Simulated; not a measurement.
hcp Ru, treated with revPBE (plane waves, PAW).

Numerical settings: plane-wave cutoff 520 eV, 30×30×16 k mesh (along the axes of the cell as run), Fermi–Dirac smearing 0.058 eV (set by the program), no spin polarisation, scalar-relativistic PAW data made under PBE.

Computed at the level's own relaxed cell.

```yaml
crystal:
  lattice:
    - [2.73123, 0.00000, 0.00000]
    - [-1.36562, 2.36531, 0.00000]
    - [0.00000, 0.00000, 4.30557]
  atoms:
    - { symbol: Ru, position: [0.66667, 0.33333, 0.75000] }
    - { symbol: Ru, position: [0.33333, 0.66667, 0.25000] }
```

Problem. Give the elastic tensor (Voigt notation, GPa, ions relaxed, in the Cartesian axes of the cell as printed).

Solution. 
```
  547.3   172.4   160.4     0.0     0.0     0.0
  172.4   547.3   160.4     0.0     0.0     0.0
  160.4   160.4   619.1     0.0     0.0     0.0
    0.0     0.0     0.0   181.8     0.0     0.0
    0.0     0.0     0.0     0.0   181.8     0.0
    0.0     0.0     0.0     0.0     0.0   187.5
```

Measured, for comparison: elastic constant C11 563 GPa, elastic constant C12 188 GPa, elastic constant C44 181 GPa, elastic constant C33 624 GPa, elastic constant C13 168 GPa (temperature not stated, no zero-point or thermal correction; as tabulated in Mehl and Papaconstantopoulos (1996), arXiv:mtrl-th/9602003). Computed (first rounded to whole GPa) less measured: elastic constant C11 -3 %, elastic constant C12 -9 %, elastic constant C44 +0.6 %, elastic constant C33 -0.8 %, elastic constant C13 -5 %.
